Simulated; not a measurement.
# Rhenium, hcp under LDA: convergence with the k-point mesh

Aim: find which k-point mesh is enough for energy and pressure. The geometry was relaxed under LDA beforehand and stays fixed; 8 values are run, from 2×2×1 to 19×19×10. Wanted are the values from which on the energy stays within 10 and 1 meV/atom, and the pressure within 0.5 GPa, of the last run. Within the series other settings stay, but some runs also write fields, which adds to their time. Spin polarisation is left out.

Method: DFT LDA, plane waves with PAW, scalar-relativistic.

### 1 The starting structure

It takes space group P6_3/mmc (No. 194, hexagonal). Conventional cell: a = 2.739 Å, b = 2.739 Å, c = 4.412 Å, α = 90.00°, β = 90.00°, γ = 120.00°. Re (site symmetry -6m2) has 12 Re at 2.71 to 2.74 Å as nearest neighbours.

As a file:

```
CELL_PARAMETERS angstrom
2.73919 0.00000 0.00000
-1.36959 2.37221 0.00000
0.00000 0.00000 4.41187
ATOMIC_POSITIONS crystal
Re 0.33333 0.66667 0.25000
Re 0.66667 0.33333 0.75000
```

### 2 Run at 2×2×1

The run at 2×2×1.

input.yaml

```yaml
crystal:
  lattice:
    - [2.7391880258, 0.0, 0.0]
    - [-1.3695940129, 2.3722064161, 0.0]
    - [0.0, 0.0, 4.4118668232]
  atoms:
    - { symbol: Re, position: [0.3333333333, 0.6666666667, 0.25] }
    - { symbol: Re, position: [0.6666666667, 0.3333333333, 0.75] }
hamiltonian:
  xc: lda
  pseudopotentials:
    kind: paw
    paw:
      Re: "pseudopotentials/Re.paw"
basis:
  ecutwfc: 420
  fft_grid_basis: typed
kpoints:
  mp_grid: { grid: [2, 2, 1], shift: [0, 0, 0] }
magnetization:
  spin_polarized: false
scf:
  occupations: { method: fermi_dirac, width: 0.1 }
  lower_state_search: "off"
output:
  stress: true
```

On the command line:

```
> dft run input.yaml --threads 2 --pin off --max-ram 5120MiB --backend cpu --events-out ev --progress --plain --runs-dir out
```

### 3 Run at 3×3×2

The run at 3×3×2.

input.yaml: that of step 2 with these lines changed.

```diff
@@ -18,3 +18,3 @@
 kpoints:
-  mp_grid: { grid: [2, 2, 1], shift: [0, 0, 0] }
+  mp_grid: { grid: [3, 3, 2], shift: [0, 0, 0] }
 magnetization:
```

### 4 Run at 5×5×3

The run at 5×5×3.

input.yaml: that of step 3 with these lines changed.

```diff
@@ -18,3 +18,3 @@
 kpoints:
-  mp_grid: { grid: [3, 3, 2], shift: [0, 0, 0] }
+  mp_grid: { grid: [5, 5, 3], shift: [0, 0, 0] }
 magnetization:
```

### 5 Run at 6×6×4

The run at 6×6×4.

input.yaml: that of step 4 with these lines changed.

```diff
@@ -18,3 +18,3 @@
 kpoints:
-  mp_grid: { grid: [5, 5, 3], shift: [0, 0, 0] }
+  mp_grid: { grid: [6, 6, 4], shift: [0, 0, 0] }
 magnetization:
@@ -26 +26,5 @@
   stress: true
+  write_density: true
+  write_potential: true
+  elf: true
+  volumetric_format: npy
```

### 6 Run at 8×8×5

The run at 8×8×5.

input.yaml: that of step 5 with these lines changed.

```diff
@@ -18,3 +18,3 @@
 kpoints:
-  mp_grid: { grid: [6, 6, 4], shift: [0, 0, 0] }
+  mp_grid: { grid: [8, 8, 5], shift: [0, 0, 0] }
 magnetization:
@@ -26,5 +26 @@
   stress: true
-  write_density: true
-  write_potential: true
-  elf: true
-  volumetric_format: npy
```

### 7 Run at 11×11×6

The run at 11×11×6.

input.yaml: that of step 6 with these lines changed.

```diff
@@ -18,3 +18,3 @@
 kpoints:
-  mp_grid: { grid: [8, 8, 5], shift: [0, 0, 0] }
+  mp_grid: { grid: [11, 11, 6], shift: [0, 0, 0] }
 magnetization:
```

### 8 Run at 14×14×8

The run at 14×14×8.

input.yaml: that of step 7 with these lines changed.

```diff
@@ -18,3 +18,3 @@
 kpoints:
-  mp_grid: { grid: [11, 11, 6], shift: [0, 0, 0] }
+  mp_grid: { grid: [14, 14, 8], shift: [0, 0, 0] }
 magnetization:
@@ -26 +26,5 @@
   stress: true
+  write_density: true
+  write_potential: true
+  elf: true
+  volumetric_format: npy
```

### 9 Run at 19×19×10

The run at 19×19×10.

input.yaml: that of step 8 with these lines changed.

```diff
@@ -18,3 +18,3 @@
 kpoints:
-  mp_grid: { grid: [14, 14, 8], shift: [0, 0, 0] }
+  mp_grid: { grid: [19, 19, 10], shift: [0, 0, 0] }
 magnetization:
@@ -26,5 +26 @@
   stress: true
-  write_density: true
-  write_potential: true
-  elf: true
-  volumetric_format: npy
```

(Steps that only read results are left out.)

Q: Predict the outcome of this session. Wanted: pressure at 19×19×10.

As calculated:

| quantity | value |
| --- | --- |
| E(σ → 0) stays within 10 meV/atom of 19×19×10 | from 6×6×4 on |
| E(σ → 0) stays within 1 meV/atom | from 14×14×8 on |
| pressure stays within 0.5 GPa | from 8×8×5 on |
| pressure at 19×19×10 | 0.04 GPa |
| CPU time, dearest over cheapest | 11 |
| energy of a separate run on a finer mesh (22×22×12) | +0.1 meV/atom from 19×19×10 |

In words: At 2×2×1 the energy differs by -91.7 meV/atom and the pressure by -4.6 GPa. The error changes sign along the series: k-point sums are not variational. From 14×14×8 on, the energy holds to 1 meV/atom. A Fermi surface needs many points. A run on a finer mesh agrees with the yardstick to 1 meV/atom.

**Sources of the measured values.**

Rhenium (hcp, $P6_3/mmc$): measured values

The ambient volume is $14.733$ Å$^3$ per atom, an X-ray value quoted from earlier work [1]. Thermal expansion and zero-point motion make it larger than the static volume, by roughly half a percent.

Photoemission with Mg K$\alpha$ radiation on elemental Re puts the $4f_{7/2}$ and $4f_{5/2}$ levels at binding energies of $39.8$ and $42.2$ eV, a spin-orbit splitting of $2.4$ eV [3]. The $4f_{7/2}$ energy is roughly half an electronvolt below the usual value for the metal. Core-hole relaxation affects both binding energies but largely cancels in the splitting, which is the better quantity to compare with ground-state eigenvalues.

Room-temperature diffraction in a diamond anvil cell to $414$ GPa, without a pressure medium and on a platinum pressure scale, gives $K_0 = 374 \pm 17$ GPa and $K_0' = 4.5 \pm 0.2$ [1]. These come from a Vinet fit with the ambient volume fixed at the value above, and are best compared as a pair.

In commercial powder at room temperature, the fitted centre of the $L_3$ white line is $10538.2 \pm 0.1$ eV, on an energy scale calibrated with elemental Re [2]. It marks the peak, not the absorption onset.

Magnetisation of unannealed powder shows type-I superconductivity at $2.5$ K [4]. This is doubtful as an intrinsic value: well-annealed rhenium usually gives about $1.7$ K, and the transition varies with preparation and shear strain [4].

Sources

[1] "Exploring toroidal anvil profiles for larger sample volumes above 4 Mbar" (2024, doi:10.1038/s41598-024-61861-2)
[2] "Spin-Orbit Coupling in Iridium-Based 5d Compounds Probed by X-ray Absorption Spectroscopy" (2012, arXiv:1205.6540)
[3] "Electronic structure of the Mo$_{1-x}$Re$_x$ alloys studied through resonant photoemission spectroscopy" (2018, arXiv:1801.05087)
[4] "Emergent superconductivity by Re doping in type -II Weyl semimetal NiTe2" (2020, arXiv:2009.08690)
